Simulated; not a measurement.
# MgNaH (singlet): PBE0, B3LYP, wB97M-V over a scan of the scale of all distances, cc-pVTZ, part 2 of 3

Gaussian basis; cc-pVTZ, all electrons in the functionals. The steps go on from the part before.

## 14. B3LYP, 1.483

in.yaml reads:

```yaml
crystal:
  periodic: [false, false, false]
  atoms:
    - {symbol: Na, position_ang: [0.000000, 0.000000, 3.845716]}
    - {symbol: Mg, position_ang: [0.000000, 0.000000, -0.627161]}
    - {symbol: H, position_ang: [0.000000, 0.000000, -3.218555]}
basis:
  gaussian: {orbitals: cc-pVTZ}
magnetization: {spin_polarized: true, initial_magnetization: 0}
hamiltonian: {xc: {name: B3LYP}}
```

Run with:

```bash
> dft run in.yaml --threads 1 --pin off --events-out ev --progress --plain --max-ram 2393MiB
```

Output (excerpt; [...] marks lines left out):

```text
Functional definition: B3LYP
  name "B3LYP"
  cite "Stephens, Devlin, Chabalowski & Frisch, J. Phys. Chem. 98, 11623 (1994) doi:10.1021/j100096a001"
  cite "Becke, Phys. Rev. A 38, 3098 (1988) doi:10.1103/PhysRevA.38.3098"
  cite "Lee, Yang & Parr, Phys. Rev. B 37, 785 (1988) doi:10.1103/PhysRevB.37.785"
  cite "Vosko, Wilk & Nusair, Can. J. Phys. 58, 1200 (1980) doi:10.1139/p80-159"
[...]
598 factors; their error is unknown
[...]
mean field -9875.78116355 eV, -362.9282637156 hartree, gradient 2.9e-5 eV, S^2 0.550829; 6 other end points of the search recorded, 0 dependent functions left out
reference -9875.78141285 eV, -362.9282728770 hartree; 12, 12 occupied and 70, 70 virtual orbitals, 598 factors
Total energy: -9875.78141285 eV, -362.9282728770 hartree
```

Run time: 13 s. Hardware: 1 thread of Arm Neoverse V2, shared host.

From the report: ⟨S²⟩ of the determinant 0.551 (pure singlet: 0.00). The determinant is far from a pure spin state, so its energy mixes those of several spin states (harmless only where they are near-degenerate, as at dissociation).

From 1.000: +40.8 kcal/mol.

## 15. B3LYP, 1.736

in.yaml reads:

```yaml
crystal:
  periodic: [false, false, false]
  atoms:
    - {symbol: Na, position_ang: [0.000000, 0.000000, 4.501795]}
    - {symbol: Mg, position_ang: [0.000000, 0.000000, -0.734154]}
    - {symbol: H, position_ang: [0.000000, 0.000000, -3.767641]}
basis:
  gaussian: {orbitals: cc-pVTZ}
magnetization: {spin_polarized: true, initial_magnetization: 0}
hamiltonian: {xc: {name: B3LYP}}
```

Launched as before.

Output (excerpt; [...] marks lines left out):

```text
Functional definition: B3LYP
  name "B3LYP"
  cite "Stephens, Devlin, Chabalowski & Frisch, J. Phys. Chem. 98, 11623 (1994) doi:10.1021/j100096a001"
  cite "Becke, Phys. Rev. A 38, 3098 (1988) doi:10.1103/PhysRevA.38.3098"
  cite "Lee, Yang & Parr, Phys. Rev. B 37, 785 (1988) doi:10.1103/PhysRevB.37.785"
  cite "Vosko, Wilk & Nusair, Can. J. Phys. 58, 1200 (1980) doi:10.1139/p80-159"
[...]
598 factors; their error is unknown
[...]
mean field -9875.24281150 eV, -362.9084796427 hartree, gradient 2.8e-5 eV, S^2 0.878224; 3 other end points of the search recorded, 0 dependent functions left out
reference -9875.24307433 eV, -362.9084893015 hartree; 12, 12 occupied and 70, 70 virtual orbitals, 598 factors
Total energy: -9875.24307433 eV, -362.9084893015 hartree
```

It took 8.5 s on 1 thread of Arm Neoverse V2, shared host.

From the report: ⟨S²⟩ of the determinant 0.878 (pure singlet: 0.00). The determinant is far from a pure spin state, so its energy mixes those of several spin states (harmless only where they are near-degenerate, as at dissociation).

From 1.000: +53.3 kcal/mol.

## 16. B3LYP, 2.013

in.yaml reads:

```yaml
crystal:
  periodic: [false, false, false]
  atoms:
    - {symbol: Na, position_ang: [0.000000, 0.000000, 5.220112]}
    - {symbol: Mg, position_ang: [0.000000, 0.000000, -0.851298]}
    - {symbol: H, position_ang: [0.000000, 0.000000, -4.368814]}
basis:
  gaussian: {orbitals: cc-pVTZ}
magnetization: {spin_polarized: true, initial_magnetization: 0}
hamiltonian: {xc: {name: B3LYP}}
```

Launched as before.

Output (excerpt; [...] marks lines left out):

```text
Functional definition: B3LYP
  name "B3LYP"
  cite "Stephens, Devlin, Chabalowski & Frisch, J. Phys. Chem. 98, 11623 (1994) doi:10.1021/j100096a001"
  cite "Becke, Phys. Rev. A 38, 3098 (1988) doi:10.1103/PhysRevA.38.3098"
  cite "Lee, Yang & Parr, Phys. Rev. B 37, 785 (1988) doi:10.1103/PhysRevB.37.785"
  cite "Vosko, Wilk & Nusair, Can. J. Phys. 58, 1200 (1980) doi:10.1139/p80-159"
[...]
598 factors; their error is unknown
[...]
mean field -9875.01387075 eV, -362.9000662252 hartree, gradient 1.3e-5 eV, S^2 0.963550; 4 other end points of the search recorded, 0 dependent functions left out
reference -9875.01415051 eV, -362.9000765063 hartree; 12, 12 occupied and 70, 70 virtual orbitals, 598 factors
Total energy: -9875.01415051 eV, -362.9000765063 hartree
```

It took 7 s on 1 thread of Arm Neoverse V2, shared host.

From the report: ⟨S²⟩ of the determinant 0.964 (pure singlet: 0.00). The determinant is far from a pure spin state, so its energy mixes those of several spin states (harmless only where they are near-degenerate, as at dissociation).

From 1.000: +58.5 kcal/mol.

## 17. B3LYP, 2.436

in.yaml reads:

```yaml
crystal:
  periodic: [false, false, false]
  atoms:
    - {symbol: Na, position_ang: [0.000000, 0.000000, 6.317035]}
    - {symbol: Mg, position_ang: [0.000000, 0.000000, -1.030184]}
    - {symbol: H, position_ang: [0.000000, 0.000000, -5.286851]}
basis:
  gaussian: {orbitals: cc-pVTZ}
magnetization: {spin_polarized: true, initial_magnetization: 0}
hamiltonian: {xc: {name: B3LYP}}
```

The command is unchanged.

Output (excerpt; [...] marks lines left out):

```text
Functional definition: B3LYP
  name "B3LYP"
  cite "Stephens, Devlin, Chabalowski & Frisch, J. Phys. Chem. 98, 11623 (1994) doi:10.1021/j100096a001"
  cite "Becke, Phys. Rev. A 38, 3098 (1988) doi:10.1103/PhysRevA.38.3098"
  cite "Lee, Yang & Parr, Phys. Rev. B 37, 785 (1988) doi:10.1103/PhysRevB.37.785"
  cite "Vosko, Wilk & Nusair, Can. J. Phys. 58, 1200 (1980) doi:10.1139/p80-159"
[...]
598 factors; their error is unknown
[...]
mean field -9874.93322702 eV, -362.8971026228 hartree, gradient 2.5e-5 eV, S^2 1.000759; 5 other end points of the search recorded, 0 dependent functions left out
reference -9874.93352633 eV, -362.8971136223 hartree; 12, 12 occupied and 70, 70 virtual orbitals, 598 factors
Total energy: -9874.93352633 eV, -362.8971136223 hartree
```

Run time: 6 s. Hardware: 1 thread of Arm Neoverse V2, shared host.

From the report: ⟨S²⟩ of the determinant 1.001 (pure singlet: 0.00). The determinant is far from a pure spin state, so its energy mixes those of several spin states (harmless only where they are near-degenerate, as at dissociation).

From 1.000: +60.4 kcal/mol.

## 18. wB97M-V, 0.877

in.yaml reads:

```yaml
crystal:
  periodic: [false, false, false]
  atoms:
    - {symbol: Na, position_ang: [0.000000, 0.000000, 2.274236]}
    - {symbol: Mg, position_ang: [0.000000, 0.000000, -0.370883]}
    - {symbol: H, position_ang: [0.000000, 0.000000, -1.903353]}
basis:
  gaussian: {orbitals: cc-pVTZ}
magnetization: {spin_polarized: true, initial_magnetization: 0}
hamiltonian: {xc: {name: wB97M-V}}
output: {forces: true, orbitals: {seedname: orbitals}}
```

Same command.

Output (excerpt; [...] marks lines left out):

```text
Functional definition: wB97M-V
  name "wB97M-V"
  cite "Mardirossian & Head-Gordon, J. Chem. Phys. 144, 214110 (2016) doi:10.1063/1.4952647"
  cite "Becke, J. Chem. Phys. 107, 8554 (1997) doi:10.1063/1.475007"
  cite "Vydrov & Van Voorhis, J. Chem. Phys. 133, 244103 (2010) doi:10.1063/1.3521275"
  # Of w^i u^j: cxij and so on, Table III.
[...]
  gx(w, u) = 1 - cx + cx01*u + cx10*w
[...]
reference -9875.15420552 eV, -362.9052234331 hartree; 12, 12 occupied and 70, 70 virtual orbitals, 598 factors
Total energy: -9875.15420552 eV, -362.9052234331 hartree
Atom 0 at     0.000000     0.000000     2.274236 Å, force     0.000000     0.000000     0.876647 eV/Å
Atom 1 at     0.000000     0.000000    -0.370883 Å, force    -0.000000     0.000000     1.626329 eV/Å
Atom 2 at     0.000000     0.000000    -1.903353 Å, force     0.000000    -0.000000    -2.502976 eV/Å
Dipole moment:    -0.000000     0.000000     1.015600 e Å
```

Wall time 14 s (1 thread of Arm Neoverse V2, shared host); peak memory 0.31 GiB.

From the report: ⟨S²⟩ of the determinant 0.000 (pure singlet: 0.00).

## 19. wB97M-V, 1.000

in.yaml reads:

```yaml
crystal:
  periodic: [false, false, false]
  atoms:
    - {symbol: Na, position_ang: [0.000000, 0.000000, 2.593200]}
    - {symbol: Mg, position_ang: [0.000000, 0.000000, -0.422900]}
    - {symbol: H, position_ang: [0.000000, 0.000000, -2.170300]}
basis:
  gaussian: {orbitals: cc-pVTZ}
hamiltonian: {xc: {name: wB97M-V}}
output: {forces: true, orbitals: {seedname: orbitals}}
```

Launched as before.

Output (excerpt; [...] marks lines left out):

```text
Functional definition: wB97M-V
  name "wB97M-V"
  cite "Mardirossian & Head-Gordon, J. Chem. Phys. 144, 214110 (2016) doi:10.1063/1.4952647"
  cite "Becke, J. Chem. Phys. 107, 8554 (1997) doi:10.1063/1.475007"
  cite "Vydrov & Van Voorhis, J. Chem. Phys. 133, 244103 (2010) doi:10.1063/1.3521275"
  # Of w^i u^j: cxij and so on, Table III.
[...]
  gx(w, u) = 1 - cx + cx01*u + cx10*w
[...]
reference -9875.48540389 eV, -362.9173947485 hartree; 12, 12 occupied and 70, 70 virtual orbitals, 598 factors
Total energy: -9875.48540389 eV, -362.9173947485 hartree
Atom 0 at     0.000000     0.000000     2.593200 Å, force     0.000000    -0.000000    -0.180136 eV/Å
Atom 1 at     0.000000     0.000000    -0.422900 Å, force    -0.000000     0.000000     0.122389 eV/Å
Atom 2 at     0.000000     0.000000    -2.170300 Å, force     0.000000    -0.000000     0.057747 eV/Å
Dipole moment:     0.000000    -0.000000     1.301035 e Å
```

It took 8.5 s on 1 thread of Arm Neoverse V2, shared host.

## 20. wB97M-V, 1.119

in.yaml reads:

```yaml
crystal:
  periodic: [false, false, false]
  atoms:
    - {symbol: Na, position_ang: [0.000000, 0.000000, -2.901791]}
    - {symbol: Mg, position_ang: [0.000000, 0.000000, 0.473225]}
    - {symbol: H, position_ang: [0.000000, 0.000000, 2.428566]}
basis:
  gaussian: {orbitals: cc-pVTZ}
magnetization: {spin_polarized: true, initial_magnetization: 0}
hamiltonian: {xc: {name: wB97M-V}}
output: {orbitals: {seedname: orbitals}}
```

Launched as before.

Output:

```text
Functional definition: wB97M-V
  name "wB97M-V"
  cite "Mardirossian & Head-Gordon, J. Chem. Phys. 144, 214110 (2016) doi:10.1063/1.4952647"
  cite "Becke, J. Chem. Phys. 107, 8554 (1997) doi:10.1063/1.475007"
  cite "Vydrov & Van Voorhis, J. Chem. Phys. 133, 244103 (2010) doi:10.1063/1.3521275"
  # Of w^i u^j: cxij and so on, Table III.
  parameter omega = 0.3/bohr
  parameter cx = 0.15
  parameter cx01 = 1.007
  parameter cx10 = 0.259
  parameter css00 = 0.443
  parameter css04 = -1.437
  parameter css10 = -4.535
  parameter css20 = -3.390
  parameter css43 = 4.278
  parameter cos00 = 1.000
  parameter cos10 = 1.358
  parameter cos20 = 2.924
  parameter cos21 = -8.812
  parameter cos60 = -1.390
  parameter cos61 = 9.142
  parameter b = 6.0
  parameter c = 0.01
  gx(w, u) = 1 - cx + cx01*u + cx10*w
  gss(w, u) = css00 + css04*u^4 + css10*w + css20*w^2 + css43*w^4*u^3
  gos(w, u) = cos00 + cos10*w + (cos20 + cos21*u)*w^2 + (cos60 + cos61*u)*w^6
  exchange = spin_sum(e_x_unif_sr(omega)*gx(b97_w, b97_u_x)) + cx*exact_x_sr(omega) + exact_x_lr(omega)
  correlation = spin_sum(e_c_pw_mod_same_spin*gss(b97_w, b97_u_same))
      + integral(e_c_pw_mod_opposite_spin*gos(b97_w_opposite, b97_u_opposite)) + vv10(b, c)
598 factors; their error is unknown
183 factors; integrals over basis functions are off by at most 1.8e-4 eV
mean field evaluation 1: about -9874.2614 eV, gradient 7.5e0 eV
mean field evaluation 2: about -9875.0339 eV, gradient 2.6e0 eV
mean field evaluation 4: about -9875.1179 eV, gradient 5.4e-1 eV
mean field evaluation 8: about -9875.1872 eV, gradient 1.3e-2 eV
mean field evaluation 16: about -9875.1872 eV, gradient 2.6e-5 eV
mean field -9875.18721600 eV, -362.9064365457 hartree, gradient 2.6e-5 eV, S^2 0.000000; 1 other end points of the search recorded, 0 dependent functions left out
reference -9875.18727346 eV, -362.9064386572 hartree; 12, 12 occupied and 70, 70 virtual orbitals, 598 factors
Total energy: -9875.18727346 eV, -362.9064386572 hartree
```

It took 13 s on 1 thread of Arm Neoverse V2, shared host; peak memory 0.31 GiB.

From the report: ⟨S²⟩ of the determinant 0.000 (pure singlet: 0.00).

From 1.000: +6.9 kcal/mol.

## 21. wB97M-V, 1.282

in.yaml reads:

```yaml
crystal:
  periodic: [false, false, false]
  atoms:
    - {symbol: Na, position_ang: [0.000000, 0.000000, 3.324482]}
    - {symbol: Mg, position_ang: [0.000000, 0.000000, -0.542158]}
    - {symbol: H, position_ang: [0.000000, 0.000000, -2.782325]}
basis:
  gaussian: {orbitals: cc-pVTZ}
magnetization: {spin_polarized: true, initial_magnetization: 0}
hamiltonian: {xc: {name: wB97M-V}}
output: {orbitals: {seedname: orbitals}}
```

Launched as before.

Output:

```text
Functional definition: wB97M-V
  name "wB97M-V"
  cite "Mardirossian & Head-Gordon, J. Chem. Phys. 144, 214110 (2016) doi:10.1063/1.4952647"
  cite "Becke, J. Chem. Phys. 107, 8554 (1997) doi:10.1063/1.475007"
  cite "Vydrov & Van Voorhis, J. Chem. Phys. 133, 244103 (2010) doi:10.1063/1.3521275"
  # Of w^i u^j: cxij and so on, Table III.
  parameter omega = 0.3/bohr
  parameter cx = 0.15
  parameter cx01 = 1.007
  parameter cx10 = 0.259
  parameter css00 = 0.443
  parameter css04 = -1.437
  parameter css10 = -4.535
  parameter css20 = -3.390
  parameter css43 = 4.278
  parameter cos00 = 1.000
  parameter cos10 = 1.358
  parameter cos20 = 2.924
  parameter cos21 = -8.812
  parameter cos60 = -1.390
  parameter cos61 = 9.142
  parameter b = 6.0
  parameter c = 0.01
  gx(w, u) = 1 - cx + cx01*u + cx10*w
  gss(w, u) = css00 + css04*u^4 + css10*w + css20*w^2 + css43*w^4*u^3
  gos(w, u) = cos00 + cos10*w + (cos20 + cos21*u)*w^2 + (cos60 + cos61*u)*w^6
  exchange = spin_sum(e_x_unif_sr(omega)*gx(b97_w, b97_u_x)) + cx*exact_x_sr(omega) + exact_x_lr(omega)
  correlation = spin_sum(e_c_pw_mod_same_spin*gss(b97_w, b97_u_same))
      + integral(e_c_pw_mod_opposite_spin*gos(b97_w_opposite, b97_u_opposite)) + vv10(b, c)
598 factors; their error is unknown
183 factors; integrals over basis functions are off by at most 2.1e-4 eV
mean field evaluation 1: about -9873.0156 eV, gradient 8.6e0 eV
mean field evaluation 2: about -9873.9735 eV, gradient 4.6e0 eV
mean field evaluation 4: about -9874.3551 eV, gradient 1.8e-1 eV
mean field evaluation 8: about -9874.4146 eV, gradient 1.0e-2 eV
mean field evaluation 16: about -9874.4146 eV, gradient 1.5e-5 eV
mean field -9874.41458444 eV, -362.8780428597 hartree, gradient 8.5e-6 eV, S^2 0.000000; 1 other end points of the search recorded, 0 dependent functions left out
reference -9874.41464041 eV, -362.8780449164 hartree; 12, 12 occupied and 70, 70 virtual orbitals, 598 factors
Total energy: -9874.41464041 eV, -362.8780449164 hartree
```

Run time: 18 s. Hardware: 1 thread of Arm Neoverse V2, shared host; peak memory 0.31 GiB.

From the report: ⟨S²⟩ of the determinant 0.000 (pure singlet: 0.00).

From 1.000: +24.7 kcal/mol.

## 22. wB97M-V, 1.483

in.yaml reads:

```yaml
crystal:
  periodic: [false, false, false]
  atoms:
    - {symbol: Na, position_ang: [0.000000, 0.000000, 3.845716]}
    - {symbol: Mg, position_ang: [0.000000, 0.000000, -0.627161]}
    - {symbol: H, position_ang: [0.000000, 0.000000, -3.218555]}
basis:
  gaussian: {orbitals: cc-pVTZ}
magnetization: {spin_polarized: true, initial_magnetization: 0}
hamiltonian: {xc: {name: wB97M-V}}
output: {orbitals: {seedname: orbitals}}
```

Same command.

Output:

```text
Functional definition: wB97M-V
  name "wB97M-V"
  cite "Mardirossian & Head-Gordon, J. Chem. Phys. 144, 214110 (2016) doi:10.1063/1.4952647"
  cite "Becke, J. Chem. Phys. 107, 8554 (1997) doi:10.1063/1.475007"
  cite "Vydrov & Van Voorhis, J. Chem. Phys. 133, 244103 (2010) doi:10.1063/1.3521275"
  # Of w^i u^j: cxij and so on, Table III.
  parameter omega = 0.3/bohr
  parameter cx = 0.15
  parameter cx01 = 1.007
  parameter cx10 = 0.259
  parameter css00 = 0.443
  parameter css04 = -1.437
  parameter css10 = -4.535
  parameter css20 = -3.390
  parameter css43 = 4.278
  parameter cos00 = 1.000
  parameter cos10 = 1.358
  parameter cos20 = 2.924
  parameter cos21 = -8.812
  parameter cos60 = -1.390
  parameter cos61 = 9.142
  parameter b = 6.0
  parameter c = 0.01
  gx(w, u) = 1 - cx + cx01*u + cx10*w
  gss(w, u) = css00 + css04*u^4 + css10*w + css20*w^2 + css43*w^4*u^3
  gos(w, u) = cos00 + cos10*w + (cos20 + cos21*u)*w^2 + (cos60 + cos61*u)*w^6
  exchange = spin_sum(e_x_unif_sr(omega)*gx(b97_w, b97_u_x)) + cx*exact_x_sr(omega) + exact_x_lr(omega)
  correlation = spin_sum(e_c_pw_mod_same_spin*gss(b97_w, b97_u_same))
      + integral(e_c_pw_mod_opposite_spin*gos(b97_w_opposite, b97_u_opposite)) + vv10(b, c)
598 factors; their error is unknown
183 factors; integrals over basis functions are off by at most 2.5e-4 eV
mean field evaluation 1: about -9871.2284 eV, gradient 9.9e0 eV
mean field evaluation 2: about -9864.0836 eV, gradient 1.7e1 eV
mean field evaluation 4: about -9873.2920 eV, gradient 8.5e-1 eV
mean field evaluation 8: about -9873.3296 eV, gradient 1.8e-2 eV
mean field evaluation 16: about -9873.3967 eV, gradient 3.7e-1 eV
mean field evaluation 32: about -9873.3649 eV, gradient 5.6e-1 eV
mean field evaluation 64: about -9873.4668 eV, gradient 1.1e-5 eV
mean field -9873.46676134 eV, -362.8432110030 hartree, gradient 2.6e-5 eV, S^2 0.710279; 5 other end points of the search recorded, 0 dependent functions left out
reference -9873.46681618 eV, -362.8432130183 hartree; 12, 12 occupied and 70, 70 virtual orbitals, 598 factors
Total energy: -9873.46681618 eV, -362.8432130183 hartree
```

Run time: 49 s. Hardware: 1 thread of Arm Neoverse V2, shared host; peak memory 0.35 GiB.

From the report: ⟨S²⟩ of the determinant 0.710 (pure singlet: 0.00). The determinant is far from a pure spin state, so its energy mixes those of several spin states (harmless only where they are near-degenerate, as at dissociation).

From 1.000: +46.5 kcal/mol.

## 23. wB97M-V, 1.736

in.yaml reads:

```yaml
crystal:
  periodic: [false, false, false]
  atoms:
    - {symbol: Na, position_ang: [0.000000, 0.000000, 4.501795]}
    - {symbol: Mg, position_ang: [0.000000, 0.000000, -0.734154]}
    - {symbol: H, position_ang: [0.000000, 0.000000, -3.767641]}
basis:
  gaussian: {orbitals: cc-pVTZ}
magnetization: {spin_polarized: true, initial_magnetization: 0}
hamiltonian: {xc: {name: wB97M-V}}
output: {orbitals: {seedname: orbitals}}
```

Same command.

Output:

```text
Functional definition: wB97M-V
  name "wB97M-V"
  cite "Mardirossian & Head-Gordon, J. Chem. Phys. 144, 214110 (2016) doi:10.1063/1.4952647"
  cite "Becke, J. Chem. Phys. 107, 8554 (1997) doi:10.1063/1.475007"
  cite "Vydrov & Van Voorhis, J. Chem. Phys. 133, 244103 (2010) doi:10.1063/1.3521275"
  # Of w^i u^j: cxij and so on, Table III.
  parameter omega = 0.3/bohr
  parameter cx = 0.15
  parameter cx01 = 1.007
  parameter cx10 = 0.259
  parameter css00 = 0.443
  parameter css04 = -1.437
  parameter css10 = -4.535
  parameter css20 = -3.390
  parameter css43 = 4.278
  parameter cos00 = 1.000
  parameter cos10 = 1.358
  parameter cos20 = 2.924
  parameter cos21 = -8.812
  parameter cos60 = -1.390
  parameter cos61 = 9.142
  parameter b = 6.0
  parameter c = 0.01
  gx(w, u) = 1 - cx + cx01*u + cx10*w
  gss(w, u) = css00 + css04*u^4 + css10*w + css20*w^2 + css43*w^4*u^3
  gos(w, u) = cos00 + cos10*w + (cos20 + cos21*u)*w^2 + (cos60 + cos61*u)*w^6
  exchange = spin_sum(e_x_unif_sr(omega)*gx(b97_w, b97_u_x)) + cx*exact_x_sr(omega) + exact_x_lr(omega)
  correlation = spin_sum(e_c_pw_mod_same_spin*gss(b97_w, b97_u_same))
      + integral(e_c_pw_mod_opposite_spin*gos(b97_w_opposite, b97_u_opposite)) + vv10(b, c)
598 factors; their error is unknown
183 factors; integrals over basis functions are off by at most 2.4e-4 eV
mean field evaluation 1: about -9869.6314 eV, gradient 1.0e1 eV
mean field evaluation 2: about -9858.4739 eV, gradient 1.2e1 eV
mean field evaluation 4: about -9871.1150 eV, gradient 5.5e0 eV
mean field evaluation 8: about -9872.2430 eV, gradient 4.2e-1 eV
mean field evaluation 16: about -9872.3120 eV, gradient 1.9e-3 eV
mean field evaluation 32: about -9873.0216 eV, gradient 1.4e-5 eV
mean field evaluation 64: about -9872.6170 eV, gradient 3.9e0 eV
mean field -9873.02158932 eV, -362.8268512330 hartree, gradient 7.3e-5 eV, S^2 0.992778; 5 other end points of the search recorded, 0 dependent functions left out
reference -9873.02164457 eV, -362.8268532636 hartree; 12, 12 occupied and 70, 70 virtual orbitals, 598 factors
Total energy: -9873.02164457 eV, -362.8268532636 hartree
```

Wall time 39 s (1 thread of Arm Neoverse V2, shared host); peak memory 0.31 GiB.

From the report: ⟨S²⟩ of the determinant 0.993 (pure singlet: 0.00). The determinant is far from a pure spin state, so its energy mixes those of several spin states (harmless only where they are near-degenerate, as at dissociation).

From 1.000: +56.8 kcal/mol.

(Part 2 of 3 ends here.)
